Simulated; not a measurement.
With PBE (plane waves, PAW), BaSnO3 in the cubic perovskite structure (Pm-3m) relaxes to a = 4.176 Å. Sn has 6 nearest neighbours from 2.09 Å (octahedral); Ba has 12 nearest neighbours from 2.95 Å (cuboctahedral). Its formation energy from the elements is -2.15 eV/atom, with no fitted shifts.

It is gapped at this level: 0.48 eV (indirect). The valence maximum lies at R and the conduction minimum at Γ. The screened hybrid HSE06 puts the gap at 2.08 eV. Gap from PBE with spin–orbit coupling: 0.48 eV. The electron mass is 0.13 mₑ (isotropic).

An equation-of-state fit gives a bulk modulus of 134 GPa. The relaxed-ion elastic constants in GPa are C11 = 250, C12 = 76.2, C44 = 89.6. The elastic constants imply a Debye temperature near 483 K. Perturbation theory gives ε∞ = 5.21. Letting the ions move raises it to ε0 = 24.7. Born charges are Sn +4.50, Ba +2.76, O -2.42 e. The phonon dispersion is unstable, down to 54i cm⁻¹. Without the LO–TO term the highest mode at Γ lies at 568 cm⁻¹. Bader charges are Sn +2.43, Ba +1.55, O -1.33 e.

Measured, for comparison: gap (eV) 2.95 [indirect, from the absorption edge of a single crystal; temperature not stated; as given in Hyung Joon Kim, Useong Kim, Tai Hoon Kim et al., Physical Review B (2012), arXiv:1207.0764] against 0.48 (0.48 with spin–orbit coupling); HSE06 2.08; a (Å) 4.116 [temperature not stated; as given in Woong-Jhae Lee, Hyung Joon Kim, Jeonghun Kang et al., Annual Review of Materials Research (2017), arXiv:1707.09778] against 4.176; ε∞ 3.30 [temperature not stated; as given in Jiangang He, Cesare Franchini, Journal of Physics Condensed Matter (2017), arXiv:1706.08159] against 5.21. The calculation is for a static lattice.

Symmetry was held in the PBE relaxation. The references are the lowest solids computed at this level, not always the standard phases (solids in place of the gases). Spin–orbit coupling is left out wherever it is not named.

Potentials: the later of the program's two PAW sets.
